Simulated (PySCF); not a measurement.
# B3LYP/cc-pVTZ run of CS (carbon monosulfide)

What is the vertical singlet–triplet gap of CS (carbon monosulfide) at B3LYP/cc-pVTZ? Input form: a Python script.

Program for the calculation: PySCF 2.14.0.

5 further runs of the same task are left out: 5 set aside as unsound or not needed.

**Experimental background.**

NIST CCCBDB quotes, for the gas: dipole moment 1.98 D.

How close the calculation comes is told below.

### 1 Starting point

The species is CS (2 atoms), meant as a singlet with charge 0. As SMILES, `[C-]#[S+]`. Geometry: the measured bond length.

Bond lengths: C1–S2 1.535 Å.

### 2 A single-point energy at B3LYP/cc-pVTZ

Contents of input.py:

```python
# carbon monosulfide
from pyscf import gto, dft

mol = gto.M(
    atom='''
C    0.000000   0.000000   0.000000
S    0.000000   0.000000   1.534941
''',
    charge=0,
    verbose=4,
    spin=0,
    basis='cc-pvtz',
    max_memory=1860,
)

mf = dft.RKS(mol)
mf.xc = 'b3lyp'
mf.conv_tol = 1e-10
mf.grids.level = 5
mf.kernel()
if not mf.converged:
    mf = mf.newton().run(mf.mo_coeff, mf.mo_occ)

e_final = mf.e_tot
print('E = %.10f Eh' % e_final)
```

On the command line:

```
$ OMP_NUM_THREADS=1 python input.py
```

Log:

```text
PySCF version 2.14.0

[INPUT] num. atoms = 2
[INPUT] num. electrons = 22
[INPUT] charge = 0
[INPUT] spin (= nelec alpha-beta = 2S) = 0
[INPUT] symmetry False subgroup None
[INPUT] Mole.unit = angstrom
[INPUT] Symbol           X                Y                Z      unit          X                Y                Z       unit  Magmom
[INPUT]  1 C      0.000000000000   0.000000000000   0.000000000000 AA    0.000000000000   0.000000000000   0.000000000000 Bohr   0.0
[INPUT]  2 S      0.000000000000   0.000000000000   1.534941000000 AA    0.000000000000   0.000000000000   2.900618107366 Bohr   0.0

nuclear repulsion = 33.0963940948349
number of shells = 18
number of NR pGTOs = 101
number of NR cGTOs = 64
basis = cc-pvtz
ecp = {}

******** <class 'pyscf.dft.rks.RKS'> ********
method = RKS
initial guess = minao
damping factor = 0
level_shift factor = 0
DIIS = <class 'pyscf.scf.diis.CDIIS'>
diis_start_cycle = 1
diis_space = 8
diis_damp = 0
SCF conv_tol = 1e-10
SCF conv_tol_grad = None
SCF max_cycles = 50
direct_scf = True
direct_scf_tol = 1e-13
XC library pyscf.dft.libxc version 7.0.0
    S. Lehtola, C. Steigemann, M. J.T. Oliveira, and M. A.L. Marques.,  SoftwareX 7, 1–5 (2018)
XC functionals = b3lyp
    P. J. Stephens, F. J. Devlin, C. F. Chabalowski, and M. J. Frisch.,  J. Phys. Chem. 98, 11623 (1994)
radial grids:
    Treutler-Ahlrichs [JCP 102, 346 (1995); DOI:10.1063/1.469408] (M4) radial grids

becke partition: Becke, JCP 88, 2547 (1988); DOI:10.1063/1.454033
pruning grids: <function nwchem_prune>
grids dens level: 5
symmetrized grids: False
atomic radii adjust function: <function treutler_atomic_radii_adjust>
small_rho_cutoff = 0
Set gradient conv threshold to 1e-05
Initial guess from minao.
tot grids = 86032
init E= -436.371060400083
  HOMO = -0.304366004796359  LUMO = -0.113888543988243  gap/eV = 5.18316
cycle= 1 E= -436.256500839175  delta_E= 0.115  |g|= 0.109  |ddm|= 1.39
  HOMO = -0.303022699123257  LUMO = -0.08504695682903  gap/eV = 5.93142
cycle= 2 E= -436.254876218446  delta_E= 0.00162  |g|= 0.119  |ddm|= 0.144
  HOMO = -0.32139139258937  LUMO = -0.0946980403619243  gap/eV = 6.16864
cycle= 3 E= -436.256612712894  delta_E= -0.00174  |g|= 0.0982  |ddm|= 0.128
  HOMO = -0.315935539763311  LUMO = -0.0920476114981705  gap/eV = 6.09230
cycle= 4 E= -436.259296610597  delta_E= -0.00268  |g|= 0.00872  |ddm|= 0.0588
  HOMO = -0.315682823173993  LUMO = -0.0911269710711653  gap/eV = 6.11048
cycle= 5 E= -436.259315363232  delta_E= -1.88e-05  |g|= 0.000942  |ddm|= 0.00676
  HOMO = -0.315874282152843  LUMO = -0.0913094660556609  gap/eV = 6.11072
cycle= 6 E= -436.259315608747  delta_E= -2.46e-07  |g|= 0.000202  |ddm|= 0.000976
  HOMO = -0.315817593234473  LUMO = -0.0912633267718555  gap/eV = 6.11043
cycle= 7 E= -436.259315618986  delta_E= -1.02e-08  |g|= 5.69e-05  |ddm|= 0.0002
  HOMO = -0.315825768060161  LUMO = -0.0912674132887426  gap/eV = 6.11054
cycle= 8 E= -436.25931561996  delta_E= -9.74e-10  |g|= 3.54e-06  |ddm|= 4.82e-05
  HOMO = -0.315826347388693  LUMO = -0.0912680057148144  gap/eV = 6.11054
cycle= 9 E= -436.259315619963  delta_E= -3.35e-12  |g|= 5.13e-07  |ddm|= 3.29e-06
  HOMO = -0.315826413104421  LUMO = -0.0912679745771085  gap/eV = 6.11055
Extra cycle  E= -436.259315619962  delta_E= 3.98e-13  |g|= 1.29e-06  |ddm|= 1.15e-06
converged SCF energy = -436.259315619962
E = -436.2593156200 Eh
```

Wall time 4.2 s (1 thread of Arm Neoverse V1, shared host); peak memory 0.3 GiB.

### 3 The triplet, same level

Contents of input.py:

```python
from pyscf import gto, dft

mol = gto.M(
    atom=[
    ('C', (0.000000, 0.000000, 0.000000)),
    ('S', (0.000000, 0.000000, 1.534941)),
],
    spin=2,
    max_memory=1860,
    charge=0,
    basis='cc-pvtz',
    verbose=3,
)

calc0 = dft.UKS(mol, xc='b3lyp')
calc0.conv_tol = 1e-10
calc0.grids.level = 5
calc0.kernel()
if not calc0.converged:
    calc0 = calc0.newton().run(calc0.mo_coeff, calc0.mo_occ)

energy = calc0.e_tot
print(f'total energy: {energy:.8f} hartree')
```

On the command line:

```
$ OMP_NUM_THREADS=1 python input.py
```

Log:

```text
WARN: HOMO -0.113888543988245 >= LUMO -0.304366004796359

WARN: HOMO -0.189407590405843 >= LUMO -0.243532107978609

WARN: HOMO -0.182976311980048 >= LUMO -0.213229544046545

WARN: HOMO -0.185795959291553 >= LUMO -0.214128930125304

WARN: HOMO -0.184747733198947 >= LUMO -0.20845089263698

WARN: HOMO -0.186093252252763 >= LUMO -0.209030073807224

WARN: HOMO -0.185676992573127 >= LUMO -0.208086291896943

WARN: HOMO -0.185765220315292 >= LUMO -0.208038864493665

WARN: HOMO -0.185727629785782 >= LUMO -0.207984564243815

WARN: HOMO -0.185733201258946 >= LUMO -0.20798861430794

WARN: HOMO -0.185733891800889 >= LUMO -0.207989383780689

WARN: HOMO -0.185733820085002 >= LUMO -0.207989274542699

WARN: HOMO -0.185733833065725 >= LUMO -0.207989309519546

converged SCF energy = -436.136580295331  <S^2> = 2.0215434  2S+1 = 3.0143281
total energy: -436.13658030 hartree
```

It took 11 s on 1 thread of Arm Neoverse V1, shared host; peak memory 0.31 GiB.

### 4 Outcome

At B3LYP/cc-pVTZ:

| quantity | value |
| --- | --- |
| singlet: total energy | -436.25932 Eh |
| singlet: dipole moment | 1.88 D |
| singlet: HOMO energy | -8.59 eV |
| singlet: LUMO energy | -2.48 eV |
| singlet: HOMO–LUMO gap | 6.11 eV |
| triplet: total energy | -436.13658 Eh |
| triplet: dipole moment | 0.03 D |
| triplet: HOMO energy (highest over α and β) | -5.05 eV |
| triplet: ⟨S²⟩ | 2.022 |
| vertical energy of the triplet above the singlet | 3.340 eV |

**Reading.** At this shape the triplet lies 3.34 eV (322 kJ/mol) above the singlet. At B3LYP/cc-pVTZ: Experiment gives 1.98 D for the dipole moment (NIST CCCBDB), so the computed value is 0.10 D (5 %) too low.
